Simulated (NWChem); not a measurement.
# HF (hydrogen fluoride) at B3LYP/6-31G(d) (Cartesian functions)

We compute energy and gradient of HF (hydrogen fluoride). 

The calculation is run with NWChem 7.3.0.

1 further run of the same task is left out (set aside as unsound or not needed).

### Step 1. The molecule

HF: 2 atoms, total charge 0, spin state singlet. SMILES: `F`. The shape is that of a PBE0-D4/def2-TZVP optimisation.

Bond lengths: F1–H2 0.920 Å.

### Step 2. Energy and gradient at B3LYP/6-31G(d) (Cartesian functions)

Input file a.nw:

```
start a
title "FH gradient"
memory 2200 mb

geometry noautosym nocenter noautoz
F       -0.390000       0.144600      -0.196400
H        0.390000      -0.144600       0.196400
end

basis "ao basis"
* library 6-31G*
end

dft
xc b3lyp
grid xfine
convergence energy 1e-08
iterations 100
mulliken
print medium
end

task dft gradient
```

Run with:

```sh
$ nwchem a.nw > a.out
```

What values should one expect? Wanted: total energy; dipole moment; HOMO energy; LUMO energy; HOMO–LUMO gap; largest force on an atom.

**Answer.** As computed:

At B3LYP/6-31G* (Cartesian functions):

```
                quantity          value
            total energy  -100.41997 Eh
           dipole moment         1.84 D
             HOMO energy      -10.27 eV
             LUMO energy        1.81 eV
           HOMO–LUMO gap       12.08 eV
largest force on an atom     0.809 eV/Å
```

In words: The largest force is 0.81 eV/Å: the shape isn't a stationary point for this species at this level. Experiment gives 1.82 D for the dipole moment (NIST CCCBDB), so the computed value is 0.02 D (1.3 %) too high.

**Sources of the measured values.**

NIST CCCBDB quotes, for the gas: dipole moment 1.82 D.

Timing: the NWChem run behind this (2 atoms in its input) took 1.4 s of wall time on one thread of Intel Xeon Platinum 8375C (Ice Lake). The host was shared with other jobs, which can slow a run.
